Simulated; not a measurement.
Ge:
```cif
data_Ge8
_chemical_formula_sum 'Ge8'
_space_group_name_H-M_alt 'Fd-3m :1'
_space_group_IT_number 227
_space_group_name_Hall 'F 4d 2 3 -1d'
_cell_length_a 5.76153
_cell_length_b 5.76153
_cell_length_c 5.76153
_cell_angle_alpha 90.000
_cell_angle_beta 90.000
_cell_angle_gamma 90.000
loop_
_atom_site_label
_atom_site_type_symbol
_atom_site_symmetry_multiplicity
_atom_site_Wyckoff_symbol
_atom_site_fract_x
_atom_site_fract_y
_atom_site_fract_z
_atom_site_occupancy
Ge1 Ge 8 a 0.00000 0.00000 0.00000 1
```
(The calculation used a cell of 2 atoms; values per cell refer to that cell.)

Relaxed with PBE.

Which orbitals make up the states near the Fermi level in PBE (plane waves, PAW)?

Within 0.5 eV of the Fermi level: Ge 4p 83 %, Ge 4s 14 %. Projections are on Löwdin-orthogonalised atomic valence shells; empty p or d shells of many metals are not among them.

Tabulate the density of states.

States/eV per cell of 2 atoms, in 0.25 eV bins, energy from the Fermi level.

```
E (eV)  total  Ge 4p  Ge 4s
------  -----  -----  -----
-7.85    0.58   0.20   0.38
-7.60    0.76   0.28   0.47
-7.35    1.18   0.51   0.65
-7.10    0.80   0.35   0.44
-6.85    0.60   0.26   0.34
-6.60    0.49   0.21   0.28
-6.35    0.42   0.18   0.23
-6.10    0.36   0.15   0.20
-5.85    0.31   0.13   0.17
-5.60    0.26   0.12   0.15
-5.35    0.23   0.10   0.13
-5.10    0.20   0.09   0.11
-4.85    0.17   0.08   0.10
-4.60    0.15   0.07   0.08
-4.35    0.13   0.06   0.07
-4.10    0.51   0.43   0.07
-3.85    1.40   1.31   0.08
-3.60    1.15   1.05   0.09
-3.35    1.13   1.04   0.09
-3.10    1.23   1.14   0.08
-2.85    1.56   1.47   0.08
-2.60    1.53   1.45   0.07
-2.35    1.45   1.38   0.06
-2.10    1.37   1.31   0.05
-1.85    1.29   1.24   0.04
-1.60    1.23   1.19   0.03
-1.35    1.07   1.04   0.02
-1.10    0.67   0.65   0.01
-0.85    0.45   0.44   0.01
-0.60    0.30   0.29   0.00
-0.35    0.18   0.18   0.00
-0.10    0.06   0.06   0.00
0.15     0.02   0.01   0.01
0.40     0.10   0.05   0.05
0.65     0.21   0.12   0.08
0.90     0.57   0.34   0.18
1.15     0.92   0.58   0.27
1.40     1.29   0.83   0.35
1.65     1.92   1.26   0.50
1.90     1.45   0.96   0.36
2.15     1.02   0.66   0.24
2.40     0.96   0.64   0.21
2.65     1.10   0.75   0.23
2.90     0.92   0.67   0.16
3.15     0.91   0.69   0.12
3.40     1.55   1.22   0.13
3.65     1.75   1.38   0.12
3.90     1.28   1.01   0.09
4.15     1.10   0.86   0.08
4.40     1.06   0.82   0.06
4.65     1.55   1.10   0.07
```

The PBE relaxation kept the symmetry of its start. The measured gap is 0.79 eV (static lattice; measured zero-point renormalisation of 52 meV added back; as given in Anna Miglio, Véronique Brousseau-Couture, Emile Godbout et al., npj Computational Materials (2020), arXiv:2011.12765), which this level misses. Spin–orbit coupling is left out wherever it is not named.

Potentials: the earlier of the program's two PAW sets.
